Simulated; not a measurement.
# The magnesium atom (singlet): density functionals in 6-31++G**, part 2 of 2

Gaussian basis; 6-31++G**, all electrons in the functionals, frozen cores in the correlation of double hybrids and RPA. The steps go on from the part before.

### Step 11. r2SCAN0 (restricted)

File in.yaml:

```yaml
crystal:
  periodic: [false, false, false]
  atoms:
    - {symbol: Mg, position_ang: [0.000000, 0.000000, 0.000000]}
basis:
  gaussian: {orbitals: "6-31++G**"}
hamiltonian: {xc: {name: r2SCAN0}}
```

Command:

```console
$ dft run in.yaml --threads 1 --pin off --events-out ev --progress --plain --max-ram 2393MiB
```

Output, shortened:

```text
Functional definition: r2SCAN0
  name "r2SCAN0"
  cite "Bursch, Neugebauer, Ehlert & Grimme, J. Chem. Phys. 156, 134105 (2022) doi:10.1063/5.0086040"
  cite "Furness, Kaplan, Ning, Perdew & Sun, J. Phys. Chem. Lett. 11, 8208 (2020) doi:10.1021/acs.jpclett.0c02405"
  cite "Furness, Kaplan, Ning, Perdew & Sun, J. Phys. Chem. Lett. 11, 9248 (2020) doi:10.1021/acs.jpclett.0c03077"
  parent r2scan
[...]
185 factors; their error is unknown
[...]
mean field -5442.76154529 eV, -200.0177975531 hartree, gradient 2.7e-5 eV, S^2 0.000000; 0 other end points of the search recorded, 0 dependent functions left out
reference -5442.76155142 eV, -200.0177977784 hartree; 6, 6 occupied and 17, 17 virtual orbitals, 185 factors
Total energy: -5442.76155142 eV, -200.0177977784 hartree
```

Run time: 0.51 s. Hardware: 1 thread of AMD EPYC 7R43, shared host.

### Step 12. BHLYP (restricted)

in.yaml: that of step 11 with these lines changed.

```diff
@@ -6,2 +6,2 @@
   gaussian: {orbitals: "6-31++G**"}
-hamiltonian: {xc: {name: r2SCAN0}}
+hamiltonian: {xc: {name: BHLYP}}
```

Same command.

Output:

```text
Functional definition: BHLYP
  name "BHLYP"
  cite "Becke, J. Chem. Phys. 98, 1372 (1993) doi:10.1063/1.464304"
  cite "Becke, Phys. Rev. A 38, 3098 (1988) doi:10.1103/PhysRevA.38.3098"
  cite "Lee, Yang & Parr, Phys. Rev. B 37, 785 (1988) doi:10.1103/PhysRevB.37.785"
  parameter a = 0.5
  exchange = (1 - a)*b88_x + a*exact_x
  correlation = lyp_c
214 factors; their error is unknown
mean field evaluation 1: about -5443.6676 eV, gradient 1.8e-1 eV
mean field evaluation 2: about -5443.6677 eV, gradient 2.7e-2 eV
mean field evaluation 4: about -5443.9034 eV, gradient 2.3e-2 eV
mean field evaluation 8: about -5443.9034 eV, gradient 1.4e-5 eV
mean field -5443.90342729 eV, -200.0597609425 hartree, gradient 6.7e-5 eV, S^2 0.000000; 0 other end points of the search recorded, 0 dependent functions left out
reference -5443.90352574 eV, -200.0597645608 hartree; 6, 6 occupied and 17, 17 virtual orbitals, 214 factors
Total energy: -5443.90352574 eV, -200.0597645608 hartree
```

Run time: 0.27 s. Hardware: 1 thread of AMD EPYC 7R43, shared host.

### Step 13. CAM-B3LYP (restricted)

in.yaml: that of step 12 with these lines changed.

```diff
@@ -6,2 +6,2 @@
   gaussian: {orbitals: "6-31++G**"}
-hamiltonian: {xc: {name: BHLYP}}
+hamiltonian: {xc: {name: CAM-B3LYP}}
```

Launched as before.

Output, shortened:

```text
Functional definition: CAM-B3LYP
  name "CAM-B3LYP"
  cite "Yanai, Tew & Handy, Chem. Phys. Lett. 393, 51 (2004) doi:10.1016/j.cplett.2004.06.011"
  cite "Iikura, Tsuneda, Yanai & Hirao, J. Chem. Phys. 115, 3540 (2001) doi:10.1063/1.1383587"
  cite "Becke, Phys. Rev. A 38, 3098 (1988) doi:10.1103/PhysRevA.38.3098"
  cite "Lee, Yang & Parr, Phys. Rev. B 37, 785 (1988) doi:10.1103/PhysRevB.37.785"
  cite "Vosko, Wilk & Nusair, Can. J. Phys. 58, 1200 (1980) doi:10.1139/p80-159"
[...]
  # Exact exchange under (alpha + beta erf(omega r))/r, Becke's under what is left of 1/r.
[...]
178 factors; their error is unknown
64 factors; integrals over basis functions are off by at most 1.8e-4 eV
[...]
mean field -5443.81285132 eV, -200.0564323373 hartree, gradient 2.9e-5 eV, S^2 0.000000; 0 other end points of the search recorded, 0 dependent functions left out
reference -5443.81292358 eV, -200.0564349927 hartree; 6, 6 occupied and 17, 17 virtual orbitals, 178 factors
Total energy: -5443.81292358 eV, -200.0564349927 hartree
```

It took 0.3 s on 1 thread of AMD EPYC 7R43, shared host.

### Step 14. wB97X-V (restricted)

in.yaml: that of step 13 with these lines changed.

```diff
@@ -6,2 +6,2 @@
   gaussian: {orbitals: "6-31++G**"}
-hamiltonian: {xc: {name: CAM-B3LYP}}
+hamiltonian: {xc: {name: wB97X-V}}
```

Launched as before.

Output, shortened:

```text
Functional definition: wB97X-V
  name "wB97X-V"
  cite "Mardirossian & Head-Gordon, Phys. Chem. Chem. Phys. 16, 9904 (2014) doi:10.1039/C3CP54374A"
  cite "Becke, J. Chem. Phys. 107, 8554 (1997) doi:10.1063/1.475007"
  cite "Vydrov & Van Voorhis, J. Chem. Phys. 133, 244103 (2010) doi:10.1063/1.3521275"
[...]
      + integral(e_c_pw_opposite_spin*poly(b97_u_opposite, cos0, cos1)) + vv10(b, c)
178 factors; their error is unknown
64 factors; integrals over basis functions are off by at most 6.8e-5 eV
[...]
mean field -5442.70467815 eV, -200.0157077242 hartree, gradient 1.5e-5 eV, S^2 0.000000; 0 other end points of the search recorded, 0 dependent functions left out
reference -5442.70467695 eV, -200.0157076802 hartree; 6, 6 occupied and 17, 17 virtual orbitals, 178 factors
Total energy: -5442.70467695 eV, -200.0157076802 hartree
```

It took 0.78 s on 1 thread of AMD EPYC 7R43, shared host.

### Step 15. wB97M-V (restricted)

in.yaml: that of step 14 with these lines changed.

```diff
@@ -6,2 +6,3 @@
   gaussian: {orbitals: "6-31++G**"}
-hamiltonian: {xc: {name: wB97X-V}}
+hamiltonian: {xc: {name: wB97M-V}}
+output: {orbitals: {seedname: orbitals}}
```

Launched as before.

Output, shortened:

```text
Functional definition: wB97M-V
  name "wB97M-V"
  cite "Mardirossian & Head-Gordon, J. Chem. Phys. 144, 214110 (2016) doi:10.1063/1.4952647"
  cite "Becke, J. Chem. Phys. 107, 8554 (1997) doi:10.1063/1.475007"
  cite "Vydrov & Van Voorhis, J. Chem. Phys. 133, 244103 (2010) doi:10.1063/1.3521275"
  # Of w^i u^j: cxij and so on, Table III.
[...]
  gx(w, u) = 1 - cx + cx01*u + cx10*w
  gss(w, u) = css00 + css04*u^4 + css10*w + css20*w^2 + css43*w^4*u^3
  gos(w, u) = cos00 + cos10*w + (cos20 + cos21*u)*w^2 + (cos60 + cos61*u)*w^6
[...]
      + integral(e_c_pw_mod_opposite_spin*gos(b97_w_opposite, b97_u_opposite)) + vv10(b, c)
178 factors; their error is unknown
64 factors; integrals over basis functions are off by at most 6.8e-5 eV
[...]
mean field -5443.58081701 eV, -200.0479052335 hartree, gradient 4.3e-6 eV, S^2 0.000000; 0 other end points of the search recorded, 0 dependent functions left out
reference -5443.58085470 eV, -200.0479066186 hartree; 6, 6 occupied and 17, 17 virtual orbitals, 178 factors
Total energy: -5443.58085470 eV, -200.0479066186 hartree
```

It took 1 s on 1 thread of AMD EPYC 7R43, shared host.

### Step 16. HSE06 (restricted)

File in.yaml:

```yaml
crystal:
  periodic: [false, false, false]
  atoms:
    - {symbol: Mg, position_ang: [0.000000, 0.000000, 0.000000]}
basis:
  gaussian: {orbitals: "6-31++G**"}
hamiltonian: {xc: {name: HSE06}}
```

Launched as before.

Output, shortened:

```text
Functional definition: HSE06
  name "HSE06"
  cite "Heyd, Scuseria & Ernzerhof, J. Chem. Phys. 118, 8207 (2003) doi:10.1063/1.1564060"
  cite "Krukau, Vydrov, Izmaylov & Scuseria, J. Chem. Phys. 125, 224106 (2006) doi:10.1063/1.2404663"
  cite "Heyd & Scuseria, J. Chem. Phys. 120, 7274 (2004) doi:10.1063/1.1668634"
  cite "Ernzerhof & Perdew, J. Chem. Phys. 109, 3313 (1998) doi:10.1063/1.476928"
  cite "Perdew, Burke & Ernzerhof, Phys. Rev. Lett. 77, 3865 (1996) doi:10.1103/PhysRevLett.77.3865"
  parent pbe
[...]
  # The whole range is PBE's own exchange, as in plane waves. The composition of these papers is wPBEh.
[...]
185 factors; their error is unknown
23 factors; integrals over basis functions are off by at most 4.6e-5 eV
[...]
mean field -5440.73450375 eV, -199.9433051503 hartree, gradient 9.0e-5 eV, S^2 0.000000; 0 other end points of the search recorded, 0 dependent functions left out
reference -5440.73452989 eV, -199.9433061113 hartree; 6, 6 occupied and 17, 17 virtual orbitals, 185 factors
Total energy: -5440.73452989 eV, -199.9433061113 hartree
```

Wall time 0.27 s (1 thread of AMD EPYC 7R43, shared host).

### Step 17. B2PLYP (restricted)

in.yaml: that of step 16 with these lines changed.

```diff
@@ -6,2 +6,3 @@
   gaussian: {orbitals: "6-31++G**"}
-hamiltonian: {xc: {name: HSE06}}
+hamiltonian: {xc: {name: B2PLYP}}
+correlation: {electrons: outside_noble_gas}
```

The command is unchanged.

Output, shortened:

```text
Functional definition: B2PLYP
  name "B2PLYP"
  cite "Grimme, J. Chem. Phys. 124, 034108 (2006) doi:10.1063/1.2148954"
  cite "Becke, Phys. Rev. A 38, 3098 (1988) doi:10.1103/PhysRevA.38.3098"
  cite "Lee, Yang & Parr, Phys. Rev. B 37, 785 (1988) doi:10.1103/PhysRevB.37.785"
[...]
109 factors; integrals over basis functions are off by at most 4.2e-5 eV
[...]
mean field -5440.51309536 eV, -199.9351685424 hartree, gradient 5.6e-7 eV, S^2 0.000000; 0 other end points of the search recorded, 0 dependent functions left out
5 core orbitals not correlated: weight in the atoms' cores, before any rotation towards them, 1.000 or more for the frozen orbitals, at most 0.000 for the correlated occupied ones
reference -5440.51318885 eV, -199.9351719780 hartree; 1, 1 occupied and 17, 17 virtual orbitals, 109 factors
second order -0.80758533 eV of doubles, -0.00000000 eV of singles
Total energy: -5440.73123689 eV, -199.9431850957 hartree
```

Wall time 0.33 s (1 thread of AMD EPYC 7R43, shared host).

### Step 18. PBE-QIDH (restricted)

in.yaml: that of step 17 with these lines changed.

```diff
@@ -6,3 +6,3 @@
   gaussian: {orbitals: "6-31++G**"}
-hamiltonian: {xc: {name: B2PLYP}}
+hamiltonian: {xc: {name: PBE-QIDH}}
 correlation: {electrons: outside_noble_gas}
```

Same command.

Output, shortened:

```text
Functional definition: PBE-QIDH
  name "PBE-QIDH"
  cite "Brémond, Sancho-García, Pérez-Jiménez & Adamo, J. Chem. Phys. 141, 031101 (2014) doi:10.1063/1.4890314"
  cite "Perdew, Burke & Ernzerhof, Phys. Rev. Lett. 77, 3865 (1996) doi:10.1103/PhysRevLett.77.3865"
[...]
109 factors; integrals over basis functions are off by at most 4.2e-5 eV
[...]
mean field -5438.07815689 eV, -199.8456862038 hartree, gradient 6.7e-6 eV, S^2 0.000000; 0 other end points of the search recorded, 0 dependent functions left out
5 core orbitals not correlated: weight in the atoms' cores, before any rotation towards them, 1.000 or more for the frozen orbitals, at most 0.000 for the correlated occupied ones
reference -5438.07816473 eV, -199.8456864922 hartree; 1, 1 occupied and 17, 17 virtual orbitals, 109 factors
second order -0.72589975 eV of doubles, -0.00000000 eV of singles
Total energy: -5438.32013132 eV, -199.8545786001 hartree
```

Wall time 0.27 s (1 thread of AMD EPYC 7R43, shared host).

### Step 19. RPA-PBE

File in.yaml:

```yaml
crystal:
  periodic: [false, false, false]
  atoms:
    - {symbol: Mg, position_ang: [0.000000, 0.000000, 0.000000]}
basis:
  gaussian: {orbitals: "6-31++G**"}
hamiltonian: {xc: {name: PBE}}
correlation: {method: rpa, electrons: outside_noble_gas}
```

The command is unchanged.

Output:

```text
Functional definition: PBE
  name "PBE"
  cite "Perdew, Burke & Ernzerhof, Phys. Rev. Lett. 77, 3865 (1996) doi:10.1103/PhysRevLett.77.3865"
  parent pbe
  parameter kappa = 0.804
  parameter beta = 0.06672455060314922
  exchange = pbe_x(kappa = kappa, mu = beta*pi^2/3)
  correlation = pbe_c(beta = beta)
109 factors; integrals over basis functions are off by at most 4.2e-5 eV
mean field evaluation 1: about -5440.3817 eV, gradient 1.1e0 eV
mean field evaluation 2: about -5440.3815 eV, gradient 1.1e0 eV
mean field evaluation 4: about -5440.3837 eV, gradient 1.3e-2 eV
mean field evaluation 8: about -5440.3837 eV, gradient 1.6e-5 eV
mean field -5440.38366646 eV, -199.9304121178 hartree, gradient 3.5e-7 eV, S^2 0.000000; 0 other end points of the search recorded, 0 dependent functions left out
5 core orbitals not correlated: weight in the atoms' cores, before any rotation towards them, 1.000 or more for the frozen orbitals, at most 0.000 for the correlated occupied ones
reference -5431.18322603 eV, -199.5923021683 hartree; 1, 1 occupied and 17, 17 virtual orbitals, 109 factors
Total energy: -5432.87650169 eV, -199.6545289012 hartree
```

Wall time 0.3 s (1 thread of AMD EPYC 7R43, shared host).

### Step 20. Side by side

| functional | energy (eV) | ⟨S²⟩ | time |
| --- | --- | --- | --- |
| SPW92 | -5417.9585 | 0.000 | 0.15 s |
| PBE | -5440.3837 | 0.000 | 0.21 s |
| BLYP | -5444.0680 | 0.000 | 0.27 s |
| revPBE | -5442.5911 | 0.000 | 0.24 s |
| r2SCAN | -5442.8557 | 0.000 | 0.48 s |
| B97M-V | -5442.5433 | 0.000 | 0.84 s |
| PBE0 | -5440.8835 | 0.000 | 0.21 s |
| B3LYP | -5444.4412 | 0.000 | 0.27 s |
| r2SCANh | -5442.8174 | 0.000 | 0.54 s |
| r2SCAN0 | -5442.7616 | 0.000 | 0.51 s |
| BHLYP | -5443.9035 | 0.000 | 0.27 s |
| CAM-B3LYP | -5443.8129 | 0.000 | 0.3 s |
| wB97X-V | -5442.7047 | 0.000 | 0.78 s |
| wB97M-V | -5443.5809 | 0.000 | 1 s |
| HSE06 | -5440.7345 | 0.000 | 0.27 s |
| B2PLYP | -5440.7312 | 0.000 | 0.33 s |
| PBE-QIDH | -5438.3201 | 0.000 | 0.27 s |
| RPA-PBE | -5432.8765 | 0.000 | 0.3 s |

Orbital levels of the runs that wrote orbitals: PBE HOMO -4.71, LUMO -1.35 eV; PBE0 HOMO -5.43, LUMO -0.83 eV; wB97M-V HOMO -7.15, LUMO 0.22 eV.

### Step 21. Summary of results

The summary covers parts 1 to 2.

```
                quantity                      value
spread of total energies                    26.5 eV
       quickest, slowest  SPW92 0.15 s, wB97M-V 1 s
```

In words: Total energies of different functionals can't be ranked; only differences within one functional count. These atomic energies are the zero for atomisation energies at the same level.
